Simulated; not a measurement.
**SiH5 (doublet): one geometry, many settings at distance H1–H2 along a hydrogen transfer = 1.030 Å**

Aim: run SiH5 (doublet) at one geometry under a spread of methods and options, and see what each costs and gives.

Program: an electronic-structure code, Gaussian basis. Level of theory: the settings change from run to run. These are calculated values, not measurements.

6 further runs of the same task are left out: 1 for a mislabelled method, 5 that didn't finish.

### Step 1. The geometry

The geometry derives from fragments relaxed apart (PBE0/def2-TZVP) and kept rigid, so it is no stationary point. A hydrogen atom is moved between rigid fragments.

6 atoms, charge 0, spin multiplicity 2.

Atoms are counted from 1 here; the program's logs count them from 0.

Bond lengths: H2–Si3 1.488 Å, Si3–H4 1.486 Å, Si3–H5 1.486 Å, Si3–H6 1.486 Å. Angles: H2–Si3–H4 107.6°, H2–Si3–H5 107.6°, H2–Si3–H6 107.6°, H4–Si3–H5 111.3°, H4–Si3–H6 111.3°, H5–Si3–H6 111.3°.

### Step 2. BCCD(T) on ROHF/cc-pVDZ

Input file in.yaml:

```yaml
crystal:
  periodic: [false, false, false]
  atoms:
    - {symbol: H, position_ang: [-2.437180, 0.000000, -0.000002]}
    - {symbol: H, position_ang: [-1.407180, 0.000000, -0.000001]}
    - {symbol: Si, position_ang: [0.080820, 0.000000, 0.000000]}
    - {symbol: H, position_ang: [0.530794, -1.416253, 0.000001]}
    - {symbol: H, position_ang: [0.530794, 0.708126, -1.226511]}
    - {symbol: H, position_ang: [0.530793, 0.708127, 1.226511]}
basis:
  gaussian: {orbitals: cc-pVDZ}
magnetization: {spin_polarized: false, initial_magnetization: 1}
hamiltonian: {pseudopotentials: {relativity: scalar}}
correlation: {method: bccd_t, electrons: outside_noble_gas}
```

The run is started by

```sh
> dft run in.yaml --threads 1 --pin off --events-out ev --progress --plain --max-ram 2393MiB
```

Standard output:

```text
Functional definition: HF
  name "HF"
  cite "Fock, Z. Phys. 61, 126 (1930) doi:10.1007/BF01340294"
  parent pbe
  exchange = exact_x
  correlation = 0
397 factors; integrals over basis functions are off by at most 1.2e-3 eV
mean field evaluation 1: about -7951.5949 eV, gradient 9.9e0 eV
mean field evaluation 2: about -7951.6154 eV, gradient 1.0e1 eV
mean field evaluation 4: about -7952.4802 eV, gradient 1.0e0 eV
mean field evaluation 8: about -7952.5059 eV, gradient 3.0e-2 eV
mean field evaluation 16: about -7952.4519 eV, gradient 9.9e-1 eV
mean field -7952.50594207 eV, -292.2492029691 hartree, gradient 2.2e-6 eV, S^2 0.750000; 0 other end points of the search recorded, 0 dependent functions left out
mean field evaluation 32: about -7952.6386 eV, gradient 2.2e-4 eV
5 core orbitals not correlated: weight in the atoms' cores, before any rotation towards them, 1.000 or more for the frozen orbitals, at most 0.000 for the correlated occupied ones
reference -7952.50594207 eV, -292.2492029691 hartree; 5, 4 occupied and 33, 34 virtual orbitals, 397 factors
second order -3.47998936 eV of doubles, -0.07288914 eV of singles
cycle   1  -4.24334022 eV  change   -6.9e-1 eV  update   6.0e-2
cycle   2  -4.48052383 eV  change   -2.4e-1 eV  update   2.4e-2
cycle   3  -4.48706129 eV  change   -6.5e-3 eV  update   9.6e-3
cycle   4  -4.48394916 eV  change    3.1e-3 eV  update   3.7e-3
cycle   5  -4.48300613 eV  change    9.4e-4 eV  update   1.3e-3
cycle   6  -4.48321583 eV  change   -2.1e-4 eV  update   3.5e-4
cycle   7  -4.48343376 eV  change   -2.2e-4 eV  update   8.8e-5
cycle   8  -4.48342505 eV  change    8.7e-6 eV  update   2.8e-5
cycle   9  -4.48342018 eV  change    4.9e-6 eV  update   1.1e-5
perturbative correction -0.08409884 eV, -0.0030905753 hartree
Total energy: -7957.07346109 eV, -292.4170561971 hartree
Relativity: scalar
```

Wall time 1.1 s (1 thread of Arm Neoverse V1, shared host).

From the report: correlation -4.5675 eV; largest double amplitude 0.03.

### Step 3. MP2 on ROHF/6-31++G**

in.yaml, as its differences from that of step 2:

```diff
@@ -10,5 +10,4 @@
 basis:
-  gaussian: {orbitals: cc-pVDZ}
+  gaussian: {orbitals: "6-31++G**"}
 magnetization: {spin_polarized: false, initial_magnetization: 1}
-hamiltonian: {pseudopotentials: {relativity: scalar}}
-correlation: {method: bccd_t, electrons: outside_noble_gas}
+correlation: {method: mp2, electrons: all}
```

The command is unchanged.

Standard output:

```text
Functional definition: HF
  name "HF"
  cite "Fock, Z. Phys. 61, 126 (1930) doi:10.1007/BF01340294"
  parent pbe
  exchange = exact_x
  correlation = 0
476 factors; integrals over basis functions are off by at most 1.5e-3 eV
mean field evaluation 1: about -7936.4434 eV, gradient 1.0e1 eV
mean field evaluation 2: about -7936.4650 eV, gradient 1.0e1 eV
mean field evaluation 4: about -7937.4354 eV, gradient 9.7e-1 eV
mean field evaluation 8: about -7937.4609 eV, gradient 2.0e-1 eV
mean field -7937.46203435 eV, -291.6963495574 hartree, gradient 2.8e-6 eV, S^2 0.750000; 0 other end points of the search recorded, 0 dependent functions left out
mean field evaluation 16: about -7936.4823 eV, gradient 8.3e0 eV
reference -7937.46203435 eV, -291.6963495574 hartree; 10, 9 occupied and 43, 44 virtual orbitals, 476 factors
second order -3.58590034 eV of doubles, -0.07339338 eV of singles
Total energy: -7941.12132808 eV, -291.8308261214 hartree
```

It took 0.36 s on 1 thread of Arm Neoverse V1, shared host.

### Step 4. CCSDT(Q) on UHF/def2-mTZVP

in.yaml, as its differences from that of step 3:

```diff
@@ -10,4 +10,4 @@
 basis:
-  gaussian: {orbitals: "6-31++G**"}
-magnetization: {spin_polarized: false, initial_magnetization: 1}
-correlation: {method: mp2, electrons: all}
+  gaussian: {orbitals: def2-mTZVP}
+magnetization: {spin_polarized: true, initial_magnetization: 1}
+correlation: {method: ccsdt_q, electrons: outside_noble_gas}
```

Same command.

Standard output:

```text
Functional definition: HF
  name "HF"
  cite "Fock, Z. Phys. 61, 126 (1930) doi:10.1007/BF01340294"
  parent pbe
  exchange = exact_x
  correlation = 0
638 factors; integrals over basis functions are off by at most 1.8e-7 eV
mean field evaluation 1: about -7936.7791 eV, gradient 8.3e0 eV
mean field evaluation 2: about -7936.7790 eV, gradient 8.3e0 eV
mean field evaluation 4: about -7937.8503 eV, gradient 1.1e0 eV
mean field evaluation 8: about -7937.8792 eV, gradient 3.1e-3 eV
mean field evaluation 16: about -7937.8792 eV, gradient 2.2e-6 eV
mean field -7937.87922439 eV, -291.7116810085 hartree, gradient 2.2e-6 eV, S^2 0.765985; 0 other end points of the search recorded, 0 dependent functions left out
5 core orbitals not correlated: weight in the atoms' cores, before any rotation towards them, 1.000 or more for the frozen orbitals, at most 0.000 for the correlated occupied ones
reference -7937.87922439 eV, -291.7116810085 hartree; 5, 4 occupied and 27, 28 virtual orbitals, 638 factors
second order -2.39242320 eV of doubles, -0.00000000 eV of singles
cycle   1  -2.87662505 eV  change   -4.8e-1 eV  update   6.3e-2
cycle   2  -3.18946270 eV  change   -3.1e-1 eV  update   2.9e-2
cycle   3  -3.21957304 eV  change   -3.0e-2 eV  update   9.6e-3
cycle   4  -3.22364975 eV  change   -4.1e-3 eV  update   4.6e-3
cycle   5  -3.22385918 eV  change   -2.1e-4 eV  update   1.8e-3
cycle   6  -3.22404599 eV  change   -1.9e-4 eV  update   6.7e-4
cycle   7  -3.22450802 eV  change   -4.6e-4 eV  update   2.4e-4
cycle   8  -3.22451252 eV  change   -4.5e-6 eV  update   8.3e-5
cycle   9  -3.22445784 eV  change    5.5e-5 eV  update   4.2e-5
cycle  10  -3.22445926 eV  change   -1.4e-6 eV  update   1.8e-5
cycle  11  -3.22446717 eV  change   -7.9e-6 eV  update   7.4e-6
cycle  12  -3.22446696 eV  change    2.1e-7 eV  update   2.5e-6
cycle  13  -3.22446598 eV  change    9.9e-7 eV  update   1.1e-6
cycle  14  -3.22446470 eV  change    1.3e-6 eV  update   4.7e-7
cycle  15  -3.22446456 eV  change    1.4e-7 eV  update   2.0e-7
perturbative correction -0.00100354 eV, -0.0000368793 hartree
Total energy: -7941.10469249 eV, -291.8302147749 hartree
```

Wall time 10 s (1 thread of Arm Neoverse V1, shared host).

From the report: ⟨S²⟩ of the determinant 0.766 (pure doublet: 0.75); correlation -3.2255 eV; T1 0.017; largest double amplitude 0.04.

### Step 5. CCSDT on UHF/cc-pVDZ

in.yaml, as its differences from that of step 4:

```diff
@@ -10,4 +10,6 @@
 basis:
-  gaussian: {orbitals: def2-mTZVP}
+  gaussian: {orbitals: cc-pVDZ, fitting: {mean_field: def2-universal-jkfit}}
 magnetization: {spin_polarized: true, initial_magnetization: 1}
-correlation: {method: ccsdt_q, electrons: outside_noble_gas}
+correlation: {method: ccsdt, electrons: outside_noble_gas}
+accuracy: high
+scf: {lower_state_search: off}
```

Same command.

Standard output:

```text
Functional definition: HF
  name "HF"
  cite "Fock, Z. Phys. 61, 126 (1930) doi:10.1007/BF01340294"
  parent pbe
  exchange = exact_x
  correlation = 0
these checks for a lower state are left out or cut short: stability, starts, cluster_reference, orbital_swaps, neighbouring_geometries, increment
218 factors; integrals over basis functions are off by at most 3.5e-1 eV
mean field evaluation 1: about -7936.8738 eV, gradient 8.2e0 eV
mean field evaluation 2: about -7937.6881 eV, gradient 3.1e0 eV
mean field evaluation 4: about -7937.8778 eV, gradient 4.0e-1 eV
mean field evaluation 8: about -7937.8823 eV, gradient 3.3e-8 eV
mean field -7937.88228690 eV, -291.7117935537 hartree, gradient 3.3e-8 eV, S^2 0.765434; 0 other end points of the search recorded, 0 dependent functions left out
5 core orbitals not correlated: weight in the atoms' cores, before any rotation towards them, 1.000 or more for the frozen orbitals, at most 0.000 for the correlated occupied ones
reference -7937.88228690 eV, -291.7117935537 hartree; 5, 4 occupied and 33, 34 virtual orbitals, 218 factors
second order -3.40789053 eV of doubles, -0.00000000 eV of singles
cycle   1  -4.08094745 eV  change   -6.7e-1 eV  update   6.4e-2
cycle   2  -4.41577782 eV  change   -3.3e-1 eV  update   2.7e-2
cycle   3  -4.44135380 eV  change   -2.6e-2 eV  update   9.4e-3
cycle   4  -4.44696567 eV  change   -5.6e-3 eV  update   4.8e-3
cycle   5  -4.44589401 eV  change    1.1e-3 eV  update   1.8e-3
cycle   6  -4.44573295 eV  change    1.6e-4 eV  update   7.3e-4
cycle   7  -4.44636462 eV  change   -6.3e-4 eV  update   2.5e-4
cycle   8  -4.44640319 eV  change   -3.9e-5 eV  update   8.6e-5
cycle   9  -4.44634831 eV  change    5.5e-5 eV  update   4.3e-5
cycle  10  -4.44634222 eV  change    6.1e-6 eV  update   2.0e-5
cycle  11  -4.44634992 eV  change   -7.7e-6 eV  update   8.0e-6
cycle  12  -4.44634921 eV  change    7.1e-7 eV  update   2.2e-6
cycle  13  -4.44634930 eV  change   -9.0e-8 eV  update   9.6e-7
cycle  14  -4.44634820 eV  change    1.1e-6 eV  update   4.4e-7
cycle  15  -4.44634791 eV  change    2.9e-7 eV  update   2.0e-7
cycle  16  -4.44634792 eV  change   -1.1e-8 eV  update   8.7e-8
cycle  17  -4.44634798 eV  change   -5.8e-8 eV  update   4.3e-8
cycle  18  -4.44634800 eV  change   -1.3e-8 eV  update   2.5e-8
cycle  19  -4.44634801 eV  change   -1.0e-8 eV  update   1.5e-8
cycle  20  -4.44634801 eV  change   -4.7e-9 eV  update   6.6e-9
cycle  21  -4.44634801 eV  change   9.6e-10 eV  update   2.8e-9
cycle  22  -4.44634801 eV  change    2.1e-9 eV  update  9.6e-10
cycle  23  -4.44634801 eV  change   8.8e-10 eV  update  3.9e-10
Total energy: -7942.32863491 eV, -291.8751938291 hartree
Checks for a lower state left out: stability, starts, cluster_reference, orbital_swaps, neighbouring_geometries, increment
```

It took 8 s on 1 thread of Arm Neoverse V1, shared host.

From the report: ⟨S²⟩ of the determinant 0.765 (pure doublet: 0.75); correlation -4.4463 eV; T1 0.015; largest double amplitude 0.03.

### Step 6. NEVPT2(1,2)/6-31G*

in.yaml, as its differences from that of step 5:

```diff
@@ -10,6 +10,4 @@
 basis:
-  gaussian: {orbitals: cc-pVDZ, fitting: {mean_field: def2-universal-jkfit}}
-magnetization: {spin_polarized: true, initial_magnetization: 1}
-correlation: {method: ccsdt, electrons: outside_noble_gas}
-accuracy: high
-scf: {lower_state_search: off}
+  gaussian: {orbitals: "6-31G*"}
+magnetization: {spin_polarized: false, initial_magnetization: 1}
+correlation: {method: sc_nevpt2, electrons: outside_noble_gas, active_space: {window: {electrons: 1, orbitals: 2}, states: [{multiplicity: 2, weights: [0.5, 1]}]}}
```

Same command.

Standard output:

```text
Functional definition: HF
  name "HF"
  cite "Fock, Z. Phys. 61, 126 (1930) doi:10.1007/BF01340294"
  parent pbe
  exchange = exact_x
  correlation = 0
564 factors; integrals over basis functions are off by at most 1.2e-7 eV
mean field evaluation 1: about -7936.3170 eV, gradient 9.5e0 eV
mean field evaluation 2: about -7936.3458 eV, gradient 9.6e0 eV
mean field evaluation 4: about -7937.1780 eV, gradient 9.7e-1 eV
mean field evaluation 8: about -7937.2018 eV, gradient 1.3e-1 eV
mean field -7937.20219355 eV, -291.6868005840 hartree, gradient 2.6e-6 eV, S^2 0.750000; 0 other end points of the search recorded, 0 dependent functions left out
reference -7937.20219355 eV, -291.6868005840 hartree; 10, 9 occupied and 19, 20 virtual orbitals, 564 factors
state -7936.71279942 eV, -291.6688156815 hartree
state -7930.79663077 eV, -291.4514004937 hartree
state -7936.71279942 eV, -291.6688156815 hartree; corrected -7939.58385832 eV, -291.7743251500 hartree
state -7930.79663077 eV, -291.4514004937 hartree; corrected -7933.48537686 eV, -291.5502100899 hartree
Total energy: -7935.51820401 eV, -291.6249151100 hartree
```

It took 0.48 s on 1 thread of Arm Neoverse V1, shared host.

From the report: 2 determinants; active occupations (of the averaged states) 0.67, 0.33.

[end of part 1 of 2]
